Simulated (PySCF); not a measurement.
# The bond of AlCl, level by level

What are the lowest state that PBE0 finds, the bond length, vibrational wavenumber and bond energy of AlCl, and how much do these hang on the method?

Computed with PySCF 2.14.0. Level: Al def2-TZVPPD, Cl def2-TZVPPD, no relativity.

**1. Set-up**

Settings of the job:

- atoms: Al, Cl
- charge: 0
- basis: Al def2-TZVPPD, Cl def2-TZVPPD
- Hamiltonian: no relativity
- basis functions: 99
- electrons treated: 30
- masses in u: 26.9815, 34.9689
- levels: PBE0, PBE, r²SCAN, M06-2X, r²SCAN0, M06-L, r²SCANh, PW91, ωB97M-V, HF, MP2, SCS-MP2, CCSD, CCSD(T)
- grid: 80 radial by 434 angular points
- occupations: held fixed by the projection of orbital angular momentum
- dissociation limit: Al + Cl, each in its ground configuration
- starting distance in angstrom: 2.165
- values of 2S to try: 0, 2

Launch:

```
$ OMP_NUM_THREADS=2 python dia.py task.json out
```

The runs that follow: PBE0 along the bond; Other states along the same grid; PBE; r²SCAN; M06-2X (hybrid meta-GGA); r²SCAN0 (hybrid meta-GGA); M06-L (meta-GGA); r²SCANh; PW91; ωB97M-V; RHF (mean field); MP2 and coupled cluster.

Before running it: what results should come out? Wanted: for each run, Re; ωe; De; μ.

As calculated:

Lowest PBE0 solution found, without spin–orbit coupling: ¹Σ⁺ (singlet), closed shell. State 2 has its PBE0 minimum 2.79 eV higher. The other levels ran on the lowest alone.

| level | Re (Å) | ωe (cm⁻¹) | De (eV) | μ (D) |
| --- | --- | --- | --- | --- |
| RHF | 2.150 | 475 | 4.01 | -1.61 |
| RHF-MP2 | 2.148 | 479 | 5.32 | n/a |
| RHF-SCS-MP2 | 2.151 | 476 | 5.18 | n/a |
| RHF-CCSD | 2.148 | 480 | 4.98 | n/a |
| RHF-CCSD(T) | 2.150 | 478 | 5.10 | n/a |
| PBE | 2.165 | 455 | 5.25 | -1.63 |
| PW91 | 2.163 | 456 | 5.28 | -1.64 |
| r²SCAN | 2.146 | 474 | 5.23 | -1.41 |
| M06-L | 2.142 | 474 | 5.42 | -1.47 |
| r²SCANh | 2.142 | 477 | 5.18 | -1.44 |
| PBE0 | 2.147 | 472 | 5.16 | -1.59 |
| r²SCAN0 | 2.138 | 481 | 5.12 | -1.48 |
| M06-2X | 2.149 | 470 | 5.38 | -1.85 |
| ωB97M-V | 2.156 | 463 | 5.40 | -1.90 |
| measured | 2.130113 | 481.3 | n/a | n/a |

De is counted to Al + Cl in their ground configurations. A positive dipole means Al(−)Cl(+).

Measured values: Huber and Herzberg, Constants of Diatomic Molecules, 1979.

Differences from the measured constants:

| level | Re (mÅ) | ωe (%) |
| --- | --- | --- |
| RHF | +20 | -1.4 |
| RHF-MP2 | +18 | -0.5 |
| RHF-SCS-MP2 | +21 | -1.1 |
| RHF-CCSD | +18 | -0.4 |
| RHF-CCSD(T) | +20 | -0.7 |
| PBE | +35 | -5.4 |
| PW91 | +33 | -5.2 |
| r²SCAN | +16 | -1.5 |
| M06-L | +12 | -1.4 |
| r²SCANh | +12 | -0.9 |
| PBE0 | +17 | -2.0 |
| r²SCAN0 | +8 | -0.1 |
| M06-2X | +19 | -2.4 |
| ωB97M-V | +26 | -3.7 |

What this shows: Judged by the measured constants: best bond length r²SCAN0 (+8 mÅ), worst PBE (+35 mÅ); best wavenumber r²SCAN0 (-0.1 %), worst PBE (-5.4 %). Among the levels with a De in the table, it runs from 4.01 eV (RHF) to 5.42 eV (M06-L).

Correlated steps freeze 10 core orbitals.

**Sources of the measured values.**

Huber and Herzberg, Constants of Diatomic Molecules, 1979 reports, for the gas: bond length Re 2.13011 Å; harmonic wavenumber ωe 481.3 cm⁻¹.
